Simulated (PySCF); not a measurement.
# P2: bond curves at several levels of theory

What are the lowest state that PBE0 finds, the bond length, vibrational wavenumber and bond energy of P2, and how much do these hang on the method?

Program: PySCF 2.14.0. Level of theory: P 6-31G(d,p), no relativity. These are calculated values, not measurements.

### 1 Input

Settings of the job:

| Property | Result |
| --- | --- |
| atoms | P, P |
| charge | 0 |
| basis | P 6-31G(d,p) |
| Hamiltonian | no relativity |
| basis functions | 36 |
| electrons treated | 30 |
| masses in u | 30.9738, 30.9738 |
| levels | PBE0, PBE, r²SCAN, BP86, BLYP, TPSSh, LC-ωPBE, HF, MP2, SCS-MP2, CCSD, CCSD(T) |
| grid | 80 radial by 434 angular points |
| occupations | held fixed by the projection of orbital angular momentum |
| dissociation limit | P + P, each in its ground configuration |
| starting distance in angstrom | 2.130 |
| values of 2S to try | 0, 2, 4 |

Started as:

```console
OMP_NUM_THREADS=1 python dia.py task.json out
```

The runs that follow: First curve: PBE0; Excited determinants; PBE (GGA); r²SCAN (meta-GGA); BP86 (GGA); BLYP (GGA); TPSSh (hybrid meta-GGA); LC-ωPBE (range-separated hybrid); RHF (mean field); Correlated methods on the Hartree–Fock reference.

What does the calculation give? Wanted: for each run, Re; ωe; De.

The runs gave:

Lowest PBE0 solution found, without spin–orbit coupling: ¹Σg⁺ (singlet), closed shell. State 2 has its PBE0 minimum 2.31 eV higher. State 3 has its PBE0 minimum 3.32 eV higher. The other levels ran on the lowest alone.

```tsv
level	Re (Å)	ωe (cm⁻¹)	De (eV)
RHF	1.859	909	1.21
RHF-MP2	1.934	716	4.03
RHF-SCS-MP2	1.930	729	3.96
RHF-CCSD	1.909	795	3.61
RHF-CCSD(T)	1.921	767	3.93
PBE	1.920	772	5.01
BLYP	1.929	751	5.02
BP86	1.922	766	5.12
r²SCAN	1.903	803	4.59
TPSSh	1.902	803	4.59
PBE0	1.894	823	4.51
LC-ωPBE	1.860	896	3.94
measured	1.8934	780.77	n/a
```

De is counted to P + P in their ground configurations.

Measured values: Huber and Herzberg, Constants of Diatomic Molecules, 1979.

Differences from the measured constants:

```tsv
level	Re (mÅ)	ωe (%)
RHF	-34	+16.4
RHF-MP2	+41	-8.3
RHF-SCS-MP2	+36	-6.6
RHF-CCSD	+15	+1.9
RHF-CCSD(T)	+27	-1.8
PBE	+26	-1.2
BLYP	+36	-3.8
BP86	+28	-1.9
r²SCAN	+10	+2.8
TPSSh	+8	+2.9
PBE0	0	+5.5
LC-ωPBE	-33	+14.8
```

**Reading.** Judged by the measured constants: best bond length PBE0 (0 mÅ), worst RHF-MP2 (+41 mÅ); best wavenumber PBE (-1.2 %), worst RHF (+16.4 %). Hartree–Fock makes the bond too short and too stiff against this reference, as it mostly does. PBE gives a bond that is too long and too soft, as GGAs tend to. In a basis this small the correlated methods are far from their limit, so the ranking is that of method and basis together. Of the levels with a De here, RHF gives the least (1.21 eV) and BP86 the most (5.12 eV). Between 2.24 and 2.39 Å the unrestricted PBE0 solution breaks spin symmetry (⟨S²⟩ = 1.21 at the latter), the first sign of the atoms' own spins.

Correlated steps freeze 10 core orbitals.

**Sources of the measured values.**

From Huber and Herzberg, Constants of Diatomic Molecules, 1979, for the gas: bond length Re 1.8934 Å; harmonic wavenumber ωe 780.77 cm⁻¹.
